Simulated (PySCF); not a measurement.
# HCN (hydrogen cyanide) at 6 levels

Wanted: a comparison of 6 runs (B3LYP/STO-6G, M06-2X/STO-6G, SVWN5/STO-6G, UPBE0/STO-6G, MP2/STO-6G, FCI/STO-6G) of HCN (hydrogen cyanide). Input form: a Python script.

Program for the calculation: PySCF 2.14.0.

20 further runs of the same task are left out: 10 that didn't finish, 10 set aside as unsound or not needed.

**Experimental background.**

In solid argon at 5 K, infrared absorption places the bend of HCN at 720.9 ± 0.2 cm⁻¹, the C–N stretch of the isolated molecule at 2093.1 cm⁻¹ and the C–H stretch at 3305.5 ± 0.2 cm⁻¹ [3]. Gaseous HCN formed by 193 nm photolysis of methyl cyanoformate emits near 700 cm⁻¹ (bend), 1410 cm⁻¹ (bend overtone) and 3310 cm⁻¹ (C–H stretch), bands that emerge only after spectral reconstruction [1]. The two C–H positions agree within the 12 cm⁻¹ resolution of the emission spectra. The difference in the bend is no measure of the matrix shift, as the emission band lies at the edge of the detected range and the gas-phase fundamental is roughly 710 cm⁻¹. A harmonic calculation should place the C–H stretch roughly 130 cm⁻¹ above the observed fundamental. In circumstellar gas around V4334 Sgr, low-resolution absorption features at 14.03 and 14.14 µm are assigned to the 2ν₂–ν₂ hot band of H¹²CN and the Q branch of H¹³CN [2].

For HCN in a large excess of solid NH₃, isothermal infrared kinetics between 60 and 105 K give an Arrhenius activation energy of 2.7 ± 0.4 kJ/mol for the formation of NH₄⁺CN⁻, with a prefactor of only 0.016 s⁻¹ [4]. So small a prefactor suggests an effective energy for the ice, not the barrier of an elementary gas-phase step.

Sources

[1] "Predissociation of methyl cyanoformate: The HCN and HNC channels" (2016, arXiv:1606.06230)
[2] "The infrared view of dust and molecules around V4334 Sgr (Sakurai's Object): a 20-year retrospective" (2020, arXiv:2002.00907)
[3] "Cyanides, Isocyanides, and Hydrides of Zn, Cd and Hg from Metal Atom and HCN Reactions: Matrix Infrared Spectra and Electronic Structure Calculations" (2021, doi:10.1002/cphc.202100011)
[4] "The thermal reactivity of HCN and NH3 in interstellar ice analogues" (2012, arXiv:1210.7066)

The runs below aren't set against these values.

### Step 1. The system as given

The species is HCN (3 atoms), meant as a singlet with charge 0. As SMILES, `C#N`. One bond was lengthened or shortened from a relaxed shape.

Bond lengths: C1–N2 1.718 Å, C1–H3 1.069 Å. Angles: N2–C1–H3 180.0°.

### Step 2. A single-point energy at B3LYP/STO-6G (run 1)

Input file calc.py:

```python
from pyscf import gto, dft

system = gto.M(
    atom='''
C     -0.253960    -1.071584    -0.256984
N      0.476211     2.004999     0.482258
H     -0.709006    -2.984365    -0.717888
''',
    verbose=4,
    spin=0,
    unit='bohr',
    max_memory=1860,
    basis='sto-6g',
)

calc0 = dft.RKS(system, xc='b3lyp')
calc0.conv_tol = 1e-10
calc0.grids.level = 5
calc0.kernel()
if not calc0.converged:
    calc0 = calc0.newton().run(calc0.mo_coeff, calc0.mo_occ)

etot = calc0.e_tot
print('E(%s) = %.9f' % ('B3LYP', etot))
```

The run is started by

```bash
OMP_NUM_THREADS=1 python calc.py
```

Standard output:

```text
PySCF version 2.14.0

[INPUT] num. atoms = 3
[INPUT] num. electrons = 14
[INPUT] charge = 0
[INPUT] spin (= nelec alpha-beta = 2S) = 0
[INPUT] symmetry False subgroup None
[INPUT] Mole.unit = bohr
[INPUT] Symbol           X                Y                Z      unit          X                Y                Z       unit  Magmom
[INPUT]  1 C     -0.134389844485  -0.567057832386  -0.135990076371 AA   -0.253960000000  -1.071584000000  -0.256984000000 Bohr   0.0
[INPUT]  2 N      0.252000008789   1.060999778717   0.255199943384 AA    0.476211000000   2.004999000000   0.482258000000 Bohr   0.0
[INPUT]  3 H     -0.375189817606  -1.579257947067  -0.379889969593 AA   -0.709006000000  -2.984365000000  -0.717888000000 Bohr   0.0

[... 72 lines left out ...]
converged SCF energy = -92.8707672312953
E(B3LYP) = -92.870767231
```

Run time: 2.4 s. Hardware: 1 thread of Arm Neoverse V1, shared host; peak memory 0.15 GiB.

### Step 3. The energy at M06-2X/STO-6G (run 2)

Input file job.py:

```python
from pyscf import gto, dft

molecule = gto.Mole()
molecule.atom = [
    ('C', (-0.134390, -0.567058, -0.135990)),
    ('N', (0.252000, 1.061000, 0.255200)),
    ('H', (-0.375190, -1.579258, -0.379890)),
]
molecule.max_memory = 1860
molecule.charge = 0
molecule.basis = 'sto-6g'
molecule.verbose = 4
molecule.build()

myscf = dft.RKS(molecule, xc='m06-2x')
myscf.grids.level = 5
myscf.conv_tol = 1e-10
myscf.kernel()
if not myscf.converged:
    myscf = myscf.newton().run(myscf.mo_coeff, myscf.mo_occ)

e_tot = myscf.e_tot
print('E = %.10f Eh' % e_tot)
```

The run is started by

```bash
OMP_NUM_THREADS=1 python job.py
```

Standard output:

```text
PySCF version 2.14.0

[INPUT] num. atoms = 3
[INPUT] num. electrons = 14
[INPUT] charge = 0
[INPUT] spin (= nelec alpha-beta = 2S) = 0
[INPUT] symmetry False subgroup None
[INPUT] Mole.unit = angstrom
[INPUT] Symbol           X                Y                Z      unit          X                Y                Z       unit  Magmom
[INPUT]  1 C     -0.134390000000  -0.567058000000  -0.135990000000 AA   -0.253960293880  -1.071584316744  -0.256983855680 Bohr   0.0
[INPUT]  2 N      0.252000000000   1.061000000000   0.255200000000 AA    0.476210983390   2.004999418164   0.482258106989 Bohr   0.0
[INPUT]  3 H     -0.375190000000  -1.579258000000  -0.379890000000 AA   -0.709006344676  -2.984365100028  -0.717888057461 Bohr   0.0

[... 73 lines left out ...]
converged SCF energy = -92.798309182107
E = -92.7983091821 Eh
```

It took 2.9 s on 1 thread of Arm Neoverse V1, shared host; peak memory 0.15 GiB.

Runs 3 to 5 aren't shown in full; the table further down has their settings and results.

### Step 4. The energy at FCI/STO-6G (run 6)

Input file mol.xyz:

```xyz
3
CHN
C     -0.134390    -0.567058    -0.135990
N      0.252000     1.061000     0.255200
H     -0.375190    -1.579258    -0.379890
```

Input file calc.py:

```python
from pyscf import gto, scf, mcscf
from pyscf import fci

mol = gto.Mole()
mol.atom = 'mol.xyz'
mol.max_memory = 1860
mol.charge = 0
mol.verbose = 3
mol.basis = 'sto-6g'
mol.build()

myscf = scf.RHF(mol)
myscf.conv_tol = 1e-10
myscf.kernel()
if not myscf.converged:
    myscf = myscf.newton().run(myscf.mo_coeff, myscf.mo_occ)

cas = mcscf.CASCI(myscf, myscf.mo_coeff.shape[-1] - 2, (mol.nelec[0] - 2, mol.nelec[1] - 2))  # full CI above the frozen core
cas.fcisolver = fci.direct_spin0.FCI(mol)  # even spin states alone
cas.kernel()
print('<S^2> = %.4f' % cas.fcisolver.spin_square(cas.ci, cas.ncas, cas.nelecas)[0])
e_tot = cas.e_tot
print('E = %.10f Eh' % e_tot)
```

The run is started by

```bash
OMP_NUM_THREADS=1 python calc.py
```

Standard output:

```text
converged SCF energy = -92.208802586662
CASCI E = -92.5653753982373  E(CI) = -24.6139216494485  S^2 = 0.0000000
<S^2> = 0.0000
E = -92.5653753982 Eh
```

Run time: 1 s. Hardware: 1 thread of Arm Neoverse V1, shared host; peak memory 0.12 GiB.

### Step 5. All runs side by side

| run | level | follow instability | integration grid | energy (Eh) | dipole moment (D) of the reference | HOMO energy (eV) | LUMO energy (eV) | wall time |
| --- | --- | --- | --- | --- | --- | --- | --- | --- |
| 1 | B3LYP/STO-6G | – | 5 | -92.870767 | 1.90 | -4.68 | -0.02 | 2.4 s |
| 2 | M06-2X/STO-6G | – | 5 | -92.798309 | 2.01 | -5.90 | 1.51 | 2.9 s |
| 3 | SVWN5/STO-6G | – | 5 | -92.066871 | 1.83 | -3.81 | -0.80 | 1.8 s |
| 4 | UPBE0/STO-6G | yes | 5 | -92.806655 | 1.28 | -5.45 | 1.55 | 9.3 s |
| 5 | MP2/STO-6G | – | – | -92.588857 | 2.54 | -6.83 | 4.68 | 0.78 s |
| 6 | FCI/STO-6G | – | – | -92.565375 | 2.54 | -6.83 | 4.68 | 1 s |

### Step 6. Results

| quantity | value |
| --- | --- |
| run 6: total energy | -92.56538 Eh |
| run 6: dipole moment (Hartree–Fock density) | 2.54 D |
| run 6: HOMO energy (Hartree–Fock orbitals) | -6.83 eV |
| run 6: LUMO energy (Hartree–Fock orbitals) | 4.68 eV |
| run 6: HOMO–LUMO gap (Hartree–Fock orbitals) | 11.51 eV |
| run 6: correlation energy (2 core orbitals frozen) | -356.6 mEh |

Against full CI in this basis: MP2 -23.5 mEh. Over runs 1, 2, 3, 4 the dipole moment (its size) runs from 1.28 D (UPBE0/STO-6G) to 2.01 D (M06-2X/STO-6G). Over runs 1, 2, 3, 4 the HOMO–LUMO gap runs from 3.01 eV (SVWN5/STO-6G) to 7.42 eV (M06-2X/STO-6G). Totals of different functionals can't be ranked against each other. In runs 1, 2, 3, 4, 5, 6 the basis is minimal, so the values are rough. Spin contamination of the reference: run 4 ⟨S²⟩ = 1.52. Where it is this large, the reference is a mixture of spin states, and values that rest on it are in doubt. All runs together took 18 s, the longest 9.3 s.
